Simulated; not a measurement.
# H2O (water), step by step

Aim: a series of 10 runs (CCSD/def2-SV(P), UCCSD/def2-SV(P), CCSD/def2-SVP, UCCSD/def2-SVP, CCSD/def2-TZVP, UCCSD/def2-TZVP, CCSD/def2-TZVPP, UCCSD/def2-TZVPP, and more) of H2O. 

Program for the calculation: unnamed code.

7 further runs of the same task are left out: 7 for a known fault of the program.

**Experimental background.**

The water molecule has been measured as vapour, isolated in solid neon, and enclosed singly in $\mathrm{C_{60}}$, where the cage alters its properties.

Infrared absorption of solid $\mathrm{H_2O@C_{60}}$ at 5 K puts the bending fundamental $\nu_2$ at $1569.2\ \mathrm{cm^{-1}}$ for ortho and $1571.0\ \mathrm{cm^{-1}}$ for para water, and the symmetric stretch $\nu_1$ at $3573.2$ and $3573.7\ \mathrm{cm^{-1}}$ respectively [2]. The antisymmetric stretch $\nu_3$, an average of two rovibrational lines, is $3659.6\ \mathrm{cm^{-1}}$ [2]. Combination bands lie at $5205.2$ ($\nu_2+\nu_3$), $6716.6$ ($2\nu_2+\nu_3$, 10 K) and $7065.8\ \mathrm{cm^{-1}}$ ($\nu_1+\nu_3$) [2]. The overtones $2\nu_2$, $3105.5\ \mathrm{cm^{-1}}$ at 10 K, and $2\nu_1$, $7027.0\ \mathrm{cm^{-1}}$, are estimates from para lines less their rotational energy [2]. Relative to free water, the cage lowers the bend and its overtone by 1.6% and the other frequencies by about 2.4% [2]. In solid neon at 6.5 K, a water band in the bending region appears at $1595.9\ \mathrm{cm^{-1}}$ [3]. Anharmonicity places the fundamentals of free water below its harmonic wavenumbers, by roughly $180\ \mathrm{cm^{-1}}$ for the stretches and $50\ \mathrm{cm^{-1}}$ for the bend, and the cage shift is additional.

The caged molecule also absorbs at $110\ \mathrm{cm^{-1}}$ through quantised motion of its centre of mass [2]. Fitted ground-state rotational constants, which absorb translation–rotation coupling, are $A=24.15\pm0.17$, $B=15.3\pm0.8$ and $C=8.48\pm0.07\ \mathrm{cm^{-1}}$ [2]. The dipole moment is $0.50\pm0.05$ D from infrared intensities, against $0.51\pm0.05$ D from earlier dielectric measurements [2]. Both are about a quarter of the free-molecule value, a reduction ascribed to the opposing dipole induced in the cage [2].

For $\mathrm{H_2{}^{17}O}$ vapour at 0.1–0.3 Pa, Lamb-dip spectroscopy gives $216698971.73\pm0.02$ MHz for the $1_{11}\leftarrow0_{00}$ line of the $(200)\leftarrow(000)$ overtone, with hyperfine structure removed [4]. This is a single rovibrational line, not the band origin. The $^{17}\mathrm{O}$ quadrupole coupling constants in the excited (200) state are $\chi_{aa}=-8.86\pm0.09$ and $\chi_{bb}=-1.86\pm0.14$ MHz, with $3\sigma$ uncertainties [4].

Electron impact gives an appearance energy of $12.6\pm0.5$ eV for $\mathrm{H_2O^+}$, measured on residual water from a copper carboxylate sample [5]. Emission from excited $\mathrm{H_2O^+}$ in high bending levels begins at $15.8\pm0.3$ eV, compared with an earlier $15.0\pm0.5$ eV [1]; these are not lowest ionisation energies.

Dissociation to $\mathrm{OH}(A\,^2\Sigma^+)$ has an emission threshold of $9.4\pm0.3$ eV, just above the thermochemical minimum, while an earlier measurement gave $9.0\pm0.3$ eV [1]. The two agree within their uncertainties. Balmer-$\alpha$ emission from the hydrogen fragment starts at $17.74\pm0.3$ eV, and emission from $\mathrm{OH^+}(A\,^3\Pi)$ at about $23.0\pm0.3$ eV [1]. The latter exceeds its thermochemical minimum by more than 1 eV, so it is better read as an onset of detectable emission than as a reaction energy.

Sources

[1] "Diagnostics of collisions between electrons and water molecules in near-ultraviolet and visible wavelengths" (2019, arXiv:1909.08878)
[2] "Infrared spectroscopy of endohedral water in C$_{60}$" (2021, arXiv:2102.06389)
[3] "Separate silicate and carbonaceous solids formed from mixed atomic and molecular species diffusing in neon ice" (2020, arXiv:2002.10728)
[4] "Hyperfine-Resolved Near-Infrared Spectra of H217O" (2021, doi:10.1021/acs.jpca.1c05681)
[5] "Electron interaction with copper(II) carboxylate compounds" (2018, doi:10.3762/bjnano.9.38)

The runs below aren't set against these values.

**1. Starting point**

H2O: 3 atoms, total charge 0, spin state singlet. SMILES: `O`. The shape is that of a PBE0-D4/def2-TZVP optimisation.

Bond lengths: O1–H2 0.960 Å, O1–H3 0.960 Å. Angles: H2–O1–H3 105.1°.

**2. Energy and gradient at CCSD/def2-SV(P) (run 1)**

File molecule.yaml:

```yaml
crystal:
  periodic: [false, false, false]
  atoms:
    - {symbol: O, position_ang: [-0.302700, 0.200200, -0.140600]}
    - {symbol: H, position_ang: [0.466500, 0.548400, 0.315300]}
    - {symbol: H, position_ang: [-0.163800, -0.748600, -0.174700]}
basis:
  gaussian: {orbitals: def2-SV_P_.json}
correlation: {method: ccsd}
scf: {omitted_lower_state_checks: [cluster_reference]}
output: {forces: true, orbitals: {seedname: orbitals}}
```

The basis set def2-SV(P) is read from a file made from the Basis Set Exchange's data (not shown).

On the command line:

```console
dft run molecule.yaml --threads 1 --pin off --max-ram 2610MiB --events-out events.jsonl --progress --plain --runs-dir runs
```

Log, cut to the lines that bear on the results:

```text
Warning: RAYON_NUM_THREADS=1 ignored (pool sized by the plan → 1); use --threads N
Functional definition: HF
  name "HF"
[...]
190 factors; integrals over basis functions are off by at most 5.6e-4 eV
[...]
mean field -2066.38469158 eV, -75.9382367699 hartree, gradient 1.2e-6 eV, S^2 0.000000; 0 other end points of the search recorded, 0 dependent functions left out
1 core orbitals not correlated: weight in the atoms' cores, before any rotation towards them, 1.000 or more for the frozen orbitals, at most 0.000 for the correlated occupied ones
reference -2066.38469158 eV, -75.9382367699 hartree; 4, 4 occupied and 13, 13 virtual orbitals, 190 factors
second order -5.11836841 eV of doubles, -0.00000000 eV of singles
cycle   1  -5.26223078 eV  change   -1.4e-1 eV  update   3.4e-2
[...]
cycle   8  -5.38745743 eV  change    2.5e-6 eV  update   3.3e-6
[...]
Total energy: -2071.77214902 eV, -76.1362221787 hartree
Atom 0 at    -0.302700     0.200200    -0.140600 Å, force    -0.513939     0.341902    -0.238488 eV/Å
Atom 1 at     0.466500     0.548400     0.315300 Å, force     0.461061     0.250454     0.278072 eV/Å
Atom 2 at    -0.163800    -0.748600    -0.174700 Å, force     0.052878    -0.592356    -0.039583 eV/Å
Dipole moment:     0.359314    -0.237653     0.166896 e Å
Checks for a lower state left out: cluster_reference
```

Wall time 0.14 s (1 thread of Arm Neoverse V1, shared host).

**3. The triplet: energy and forces at UCCSD/def2-SV(P) (run 2)**

File in.yaml:

```yaml
crystal:
  periodic: [false, false, false]
  atoms:
    - {symbol: O, position_ang: [-0.302700, 0.200200, -0.140600]}
    - {symbol: H, position_ang: [0.466500, 0.548400, 0.315300]}
    - {symbol: H, position_ang: [-0.163800, -0.748600, -0.174700]}
basis:
  gaussian:
    orbitals: def2-SV_P_.json
magnetization:
  spin_polarized: true
  initial_magnetization: 2
correlation:
  method: ccsd
scf:
  omitted_lower_state_checks: [cluster_reference]
output:
  forces: true
```

The basis set def2-SV(P) is read from a file made from the Basis Set Exchange's data (not shown).

On the command line:

```console
dft run in.yaml --threads 1 --pin off --max-ram 2610MiB --events-out events.jsonl --progress --plain --runs-dir runs
```

Log, cut to the lines that bear on the results:

```text
Warning: RAYON_NUM_THREADS=1 ignored (pool sized by the plan → 1); use --threads N
Functional definition: HF
  name "HF"
[...]
190 factors; integrals over basis functions are off by at most 5.6e-4 eV
[...]
mean field -2059.64681396 eV, -75.6906243344 hartree, gradient 8.2e-7 eV, S^2 2.005742; 2 other end points of the search recorded, 0 dependent functions left out
1 core orbitals not correlated: weight in the atoms' cores, before any rotation towards them, 1.000 or more for the frozen orbitals, at most 0.000 for the correlated occupied ones
reference -2059.64681396 eV, -75.6906243344 hartree; 5, 3 occupied and 12, 14 virtual orbitals, 190 factors
second order -4.10484453 eV of doubles, -0.00000000 eV of singles
cycle   1  -4.41629581 eV  change   -3.1e-1 eV  update   3.3e-2
[...]
cycle  10  -4.53945718 eV  change   -1.7e-7 eV  update   4.8e-7
[...]
Total energy: -2064.18627114 eV, -75.8574463087 hartree
Atom 0 at    -0.302700     0.200200    -0.140600 Å, force    -5.587109     3.695767    -2.595071 eV/Å
Atom 1 at     0.466500     0.548400     0.315300 Å, force     4.789056     2.258764     2.848900 eV/Å
Atom 2 at    -0.163800    -0.748600    -0.174700 Å, force     0.798053    -5.954531    -0.253829 eV/Å
Dipole moment:    -0.098854     0.065241    -0.045933 e Å
Checks for a lower state left out: cluster_reference
```

It took 0.24 s on 1 thread of Arm Neoverse V1, shared host.

Runs 3 to 7 aren't shown in full; the table further down has their settings and results.

**4. The triplet: energy and forces at UCCSD/def2-TZVPP (run 8)**

File in.yaml:

```yaml
crystal:
  periodic: [false, false, false]
  atoms:
    - {symbol: O, position_ang: [-0.302700, 0.200200, -0.140600]}
    - {symbol: H, position_ang: [0.466500, 0.548400, 0.315300]}
    - {symbol: H, position_ang: [-0.163800, -0.748600, -0.174700]}
basis:
  gaussian: {orbitals: def2-TZVPP}
magnetization: {spin_polarized: true, initial_magnetization: 2}
correlation: {method: ccsd}
scf: {omitted_lower_state_checks: [cluster_reference]}
output: {forces: true}
```

On the command line:

```console
dft run in.yaml --threads 1 --pin off --max-ram 2610MiB --events-out events.jsonl --progress --plain --runs-dir runs
```

Log, cut to the lines that bear on the results:

```text
Warning: RAYON_NUM_THREADS=1 ignored (pool sized by the plan → 1); use --threads N
Functional definition: HF
  name "HF"
[...]
361 factors; integrals over basis functions are off by at most 8.7e-4 eV
[...]
a density is far from that of the atoms, so the factors are made again for it
368 factors; integrals over basis functions are off by at most 1.1e-3 eV
[...]
mean field -2063.37902587 eV, -75.8277805921 hartree, gradient 2.9e-6 eV, S^2 2.006165; 3 other end points of the search recorded, 0 dependent functions left out
1 core orbitals not correlated: weight in the atoms' cores, before any rotation towards them, 1.000 or more for the frozen orbitals, at most 0.000 for the correlated occupied ones
reference -2063.37902587 eV, -75.8277805921 hartree; 5, 3 occupied and 53, 55 virtual orbitals, 368 factors
second order -5.72290977 eV of doubles, -0.00000000 eV of singles
cycle   1  -6.01431599 eV  change   -2.9e-1 eV  update   3.9e-2
[...]
cycle  11  -6.15733549 eV  change    4.7e-7 eV  update   3.3e-7
[...]
Total energy: -2069.53636136 eV, -76.0540584977 hartree
Atom 0 at    -0.302700     0.200200    -0.140600 Å, force    -4.299489     2.844445    -1.996957 eV/Å
Atom 1 at     0.466500     0.548400     0.315300 Å, force     3.660560     1.687267     2.173068 eV/Å
Atom 2 at    -0.163800    -0.748600    -0.174700 Å, force     0.638929    -4.531711    -0.176111 eV/Å
Dipole moment:    -0.128095     0.084597    -0.059512 e Å
Checks for a lower state left out: cluster_reference
```

Wall time 3.6 s (1 thread of Arm Neoverse V1, shared host); peak memory 0.2 GiB.

Run 9 isn't shown in full; the table further down has it.

**5. The triplet: energy and forces at UCCSD/def2-QZVP (run 10)**

File job.yaml:

```yaml
crystal:
  periodic: [false, false, false]
  atoms:
    - symbol: O
      position_ang: [-0.302700, 0.200200, -0.140600]
    - symbol: H
      position_ang: [0.466500, 0.548400, 0.315300]
    - symbol: H
      position_ang: [-0.163800, -0.748600, -0.174700]
basis:
  gaussian:
    orbitals: def2-QZVP.json
magnetization:
  spin_polarized: true
  initial_magnetization: 2
correlation:
  method: ccsd
scf:
  omitted_lower_state_checks: [cluster_reference]
output:
  forces: true
```

The basis set def2-QZVP is read from a file made from the Basis Set Exchange's data (not shown).

On the command line:

```console
dft run job.yaml --threads 1 --pin off --max-ram 2610MiB --events-out events.jsonl --progress --plain --runs-dir runs
```

Log, cut to the lines that bear on the results:

```text
Warning: RAYON_NUM_THREADS=1 ignored (pool sized by the plan → 1); use --threads N
Functional definition: HF
  name "HF"
[...]
716 factors; integrals over basis functions are off by at most 1.8e-3 eV
[...]
mean field -2063.65243180 eV, -75.8378280746 hartree, gradient 3.3e-6 eV, S^2 2.006348; 2 other end points of the search recorded, 0 dependent functions left out
1 core orbitals not correlated: weight in the atoms' cores, before any rotation towards them, 1.000 or more for the frozen orbitals, at most 0.000 for the correlated occupied ones
reference -2063.65243180 eV, -75.8378280746 hartree; 5, 3 occupied and 111, 113 virtual orbitals, 716 factors
second order -6.19686885 eV of doubles, -0.00000000 eV of singles
cycle   1  -6.42893983 eV  change   -2.3e-1 eV  update   4.0e-2
[...]
cycle  11  -6.57616147 eV  change    2.8e-7 eV  update   3.9e-7
[...]
Total energy: -2070.22859327 eV, -76.0794975512 hartree
Atom 0 at    -0.302700     0.200200    -0.140600 Å, force    -3.988993     2.639213    -1.852721 eV/Å
Atom 1 at     0.466500     0.548400     0.315300 Å, force     3.390450     1.553615     2.011666 eV/Å
Atom 2 at    -0.163800    -0.748600    -0.174700 Å, force     0.598543    -4.192828    -0.158945 eV/Å
Dipole moment:    -0.130305     0.086060    -0.060539 e Å
Checks for a lower state left out: cluster_reference
```

It took 49 s on 1 thread of Arm Neoverse V1, shared host; peak memory 1.5 GiB.

**6. The series**

```csv
run,level,partner,energy (Eh),dipole moment (D),correlation energy (mEh),T1 diagnostic,wall time
1,CCSD/def2-SV(P),base,-76.136222,2.22,-198.0,0.006,0.14 s
2,UCCSD/def2-SV(P),triplet,-75.857446,0.61,-166.8,0.006,0.24 s
3,CCSD/def2-SVP,base,-76.171695,2.02,-210.8,0.006,0.2 s
4,UCCSD/def2-SVP,triplet,-75.891945,0.70,-178.9,0.008,0.5 s
5,CCSD/def2-TZVP,base,-76.319657,2.08,-260.7,0.007,0.48 s
6,UCCSD/def2-TZVP,triplet,-76.044954,0.76,-220.6,0.010,1.6 s
7,CCSD/def2-TZVPP,base,-76.329390,1.94,-267.0,0.008,1.1 s
8,UCCSD/def2-TZVPP,triplet,-76.054058,0.79,-226.3,0.011,3.6 s
9,CCSD/def2-QZVP,base,-76.352277,1.91,-285.6,0.008,14 s
10,UCCSD/def2-QZVP,triplet,-76.079498,0.80,-241.7,0.012,49 s
```

Convergence of the dipole moment (correlated density) of singlet H2O with the basis set, against the last point:

```csv
basis set,from the last (D),wall time
def2-SV(P),+0.3088,0.14 s
def2-SVP,+0.1142,0.2 s
def2-TZVP,+0.1739,0.48 s
def2-TZVPP,+0.0279,1.1 s
def2-QZVP,+0.0000,14 s
```

Convergence of the HOMO energy (Hartree–Fock orbitals) of singlet H2O with the basis set, against the last point:

```csv
basis set,from the last (eV),wall time
def2-SV(P),+0.2085,0.14 s
def2-SVP,+0.3213,0.2 s
def2-TZVP,+0.0496,0.48 s
def2-TZVPP,+0.0512,1.1 s
def2-QZVP,+0.0000,14 s
```

**7. Results**

| quantity | value |
| --- | --- |
| triplet, run 10: total energy | -76.07950 Eh |
| triplet, run 10: dipole moment (correlated density) | 0.80 D |
| triplet, run 10: correlation energy (1 core orbital frozen) | -241.7 mEh |
| triplet, run 10: ⟨S²⟩ of the reference determinant | 2.006 |
| triplet, run 10: T1 diagnostic | 0.012 |
| triplet, run 10: largest force on an atom | 5.129 eV/Å |
| vertical energy of the triplet above the singlet, CCSD/def2-SV(P) | 7.586 eV |
| vertical energy of the triplet above the singlet, CCSD/def2-SVP | 7.612 eV |
| vertical energy of the triplet above the singlet, CCSD/def2-TZVP | 7.475 eV |
| vertical energy of the triplet above the singlet, CCSD/def2-TZVPP | 7.492 eV |
| vertical energy of the triplet above the singlet, CCSD/def2-QZVP | 7.423 eV |

**Reading.** For the dipole moment (correlated density) of singlet H2O to stay within 0.1 D of the last point, def2-TZVPP is the first point of the series from which all later ones do (1.1 s against 14 s). For the HOMO energy (Hartree–Fock orbitals) of singlet H2O to stay within 0.1 eV of the last point, def2-TZVP is the first point of the series from which all later ones do (0.48 s against 14 s). Over runs 2, 4, 6, 8, 10 the dipole moment (its size) runs from 0.61 D (UCCSD/def2-SV(P)) to 0.80 D (UCCSD/def2-QZVP). All runs together took 71 s, the longest 49 s.
